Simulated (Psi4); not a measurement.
# wB97M-V/cc-pVTZ run of SiS (SMILES [Si-]#[S+])

Aim: the vertical ionisation energy of SiS at wB97M-V/cc-pVTZ, from 2 runs. 

Program for the calculation: Psi4 1.11.

**The experiment to reproduce.**

From NIST CCCBDB, for the gas: dipole moment 1.73 D.

How close the calculation comes is told below.

## Step 1: The molecule

SiS has 2 atoms, charge 0, and is taken as a singlet. As SMILES, `[Si-]#[S+]`. The bond length is the measured one.

Bond lengths: Si1–S2 1.929 Å.

## Step 2: The energy at wB97M-V/cc-pVTZ

input.inp

```
memory 1600 MB

molecule geom {
  Si     0.000000     0.000000     0.000000
  S      0.000000     0.000000     1.929321
  symmetry c1
}

set reference rks
set puream true
set e_convergence 1e-09
set d_convergence 1e-08
set scf_type pk
set dft_radial_points 99
set dft_spherical_points 590

energy_value, wavefunction = energy("wb97m-v/cc-pVTZ", return_wfn=True)
```

The run is started by

```sh
psi4 -n 1 input.inp input.out
```

input.out:

```text
[...]
  Running in c1 symmetry.
[...]
  Nuclear repulsion =   61.439073741528752
[...]
  Multiplicity = 1
[...]
  Nalpha       = 15
  Nbeta        = 15
[...]
    Number of basis functions: 68
[...]
   @RKS iter   1:  -687.63896452161782   -4.91643e-01   5.04592e-03 ADIIS/DIIS
[...]
   @RKS iter  10:  -687.69000199370976   -5.22959e-12   3.59131e-09 DIIS
[...]
    Orbital Energies [Eh]
    ---------------------
    Doubly Occupied:
       1A    -89.188387     2A    -66.468116     3A     -8.104908
       4A     -6.011512     5A     -6.011512     6A     -6.010676
       7A     -5.486852     8A     -3.801809     9A     -3.801809
      10A     -3.796173    11A     -0.825726    12A     -0.536489
      13A     -0.377146    14A     -0.377146    15A     -0.369777
[...]
  @RKS Final Energy:  -687.69000199370976
   => Energetics <=
    Nuclear Repulsion Energy =             61.4390737415287518
    One-Electron Energy =               -1073.5115752594949754
    Two-Electron Energy =                 360.0406893728547288
    DFT Exchange-Correlation Energy =     -35.7839225219912507
    Empirical Dispersion Energy =           0.0000000000000000
    VV10 Nonlocal Energy =                  0.1257326733930091
    Total Energy =                       -687.6900019937096431
[...]
 Multipole Moments:
 ------------------------------------------------------------------------------------
     Multipole            Electronic (a.u.)      Nuclear  (a.u.)        Total (a.u.)
 ------------------------------------------------------------------------------------
 L = 1.  Multiply by 2.5417464519 to convert [e a0] to [Debye]
 Dipole X            :          0.0000000            0.0000000            0.0000000
 Dipole Y            :         -0.0000000            0.0000000           -0.0000000
 Dipole Z            :         -0.7797819            0.0013275           -0.7784543
 Magnitude           :                                                    0.7784543
[...]
```

Wall time 37 s (1 thread of Intel Xeon Platinum 8259CL at 2.50GHz (Skylake/Cascade Lake), shared host); peak memory 0.98 GiB.

## Step 3: The doublet cation, same level

ssi.xyz

```xyz
2
SSi
Si     0.000000     0.000000     0.000000
S      0.000000     0.000000     1.929321
```

ssi.py

```python
import psi4

psi4.set_memory(1600000000)
psi4.set_num_threads(1)
psi4.set_output_file('run.log', False)

with open('ssi.xyz') as f:
    atoms = ''.join(f.readlines()[2:])
mol = psi4.geometry('1 2\n' + atoms + 'symmetry c1\nno_reorient\nno_com')

options = {'basis': 'cc-pVTZ', 'reference': 'uks', 'puream': True, 'e_convergence': 1e-09, 'd_convergence': 1e-08, 'scf_type': 'pk', 'dft_radial_points': 99, 'dft_spherical_points': 590, 'maxiter': 100}
psi4.set_options(options)

E, wfn = psi4.energy("wb97m-v", molecule=mol, return_wfn=True)
print(f'total energy {E:.8f} hartree = {E * 27.211386:.5f} eV')
```

The run is started by

```sh
python ssi.py
```

run.log:

```text
[...]
  Running in c1 symmetry.
[...]
  Nuclear repulsion =   61.439073741528752
[...]
  Multiplicity = 2
[...]
  Nalpha       = 15
  Nbeta        = 14
[...]
    Number of basis functions: 68
[...]
   @UKS iter   1:  -687.21688423785827   -6.95629e-02   5.11675e-03 ADIIS/DIIS
[...]
   @UKS iter  14:  -687.30526329842564   -5.22959e-12   5.09237e-09 DIIS
[...]
   @S^2 Observed:                7.561114453E-01
[...]
    Orbital Energies [Eh]
    ---------------------
    Alpha Occupied:
       1A    -89.491375     2A    -66.795087     3A     -8.402705
       4A     -6.317532     5A     -6.306579     6A     -6.306579
       7A     -5.807609     8A     -4.122749     9A     -4.120815
      10A     -4.120815    11A     -1.111226    12A     -0.825500
      13A     -0.664696    14A     -0.640989    15A     -0.640989
    Alpha Virtual:
      16A     -0.266624    17A     -0.266624    18A     -0.126610
      19A     -0.013260    20A      0.027710    21A      0.027711
      22A      0.033347    23A      0.033347    24A      0.051369
      25A      0.079893    26A      0.102873    27A      0.102873
[...]
  @UKS Final Energy:  -687.30526329842564
   => Energetics <=
    Nuclear Repulsion Energy =             61.4390737415287518
    One-Electron Energy =               -1064.5999540663392509
    Two-Electron Energy =                 351.3728618749752854
    DFT Exchange-Correlation Energy =     -35.6402184836766693
    Empirical Dispersion Energy =           0.0000000000000000
    VV10 Nonlocal Energy =                  0.1229736350863200
    Total Energy =                       -687.3052632984255297
[...]
 Multipole Moments:
 ------------------------------------------------------------------------------------
     Multipole            Electronic (a.u.)      Nuclear  (a.u.)        Total (a.u.)
 ------------------------------------------------------------------------------------
 L = 1.  Multiply by 2.5417464519 to convert [e a0] to [Debye]
 Dipole X            :         -0.0000000            0.0000000           -0.0000000
 Dipole Y            :          0.0000000            0.0000000            0.0000000
 Dipole Z            :        -57.8665409           58.3342128            0.4676719
 Magnitude           :                                                    0.4676719
[...]
```

Standard output:

```text
total energy -687.30526330 hartree = -18702.52882 eV
```

Run time: 54 s. Hardware: 1 thread of Intel Xeon Platinum 8259CL at 2.50GHz (Skylake/Cascade Lake), shared host; peak memory 0.98 GiB.

## Step 4: Summary of results

Level: wB97M-V/cc-pVTZ.

| quantity | value |
| --- | --- |
| singlet SiS: total energy | -687.69000 Eh |
| singlet SiS: dipole moment | 1.98 D |
| singlet SiS: HOMO energy | -10.06 eV |
| singlet SiS: LUMO energy | -0.28 eV |
| singlet SiS: HOMO–LUMO gap | 9.78 eV |
| doublet cation: total energy | -687.30526 Eh |
| doublet cation: HOMO energy (highest over α and β) | -17.22 eV |
| doublet cation: LUMO energy (lowest over α and β) | -10.87 eV |
| doublet cation: ⟨S²⟩ | 0.756 |
| vertical ionisation energy (to the doublet cation) | 10.469 eV |

**Reading.** Removing an electron at fixed nuclei costs 10.47 eV (1010 kJ/mol). The negative HOMO energy of the first species, 10.06 eV, lies 0.41 eV below that difference. At wB97M-V/cc-pVTZ: Experiment gives 1.73 D for the dipole moment (NIST CCCBDB), so the computed value is 0.25 D (14 %) too high.
